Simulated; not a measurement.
Results of PBE-D4 (plane waves, PAW) for rock-salt SrTe.

Numerical settings: plane-wave cutoff 500 eV, 8×8×8 k mesh, gaussian smearing 0.02 eV, scalar-relativistic PAW data made under PBE.

Computed at the level's own relaxed cell.

Question: Predict the volume per atom, equilibrium lattice constant a and band gap.

Answer: 
- volume per atom = 36.37 Å³/atom
- equilibrium lattice constant a = 6.627 Å
- band gap = 1.68 eV (on the SCF k mesh)

Measured, for comparison: equilibrium volume per atom 36.91 Å³/atom (temperature not stated, no zero-point or thermal correction; as tabulated in Roshan et al. (2021), arXiv:2110.13857); lattice constant a 6.659 Å (temperature not stated, no zero-point or thermal correction, our sources range from 6.640 to 6.659; as tabulated in Roshan et al. (2021), arXiv:2110.13857). Computed (rounded) less measured: equilibrium volume per atom -1.5 %, lattice constant a -0.5 % (-0.2 % to -0.5 % over the range). A static lattice is as a rule a little smaller and stiffer than an uncorrected measurement, which narrows the difference in the equilibrium volume per atom, lattice constant a and would widen misses of the other sign.

Note: a distance lies near a switch of the dispersion term, which can move the cell.

Spin–orbit coupling is not included; with these elements it can move the gap by several tenths of an eV or more.

Static lattice: no zero-point or thermal effects.

Cost on a shared machine: around 10 core-seconds (rough).
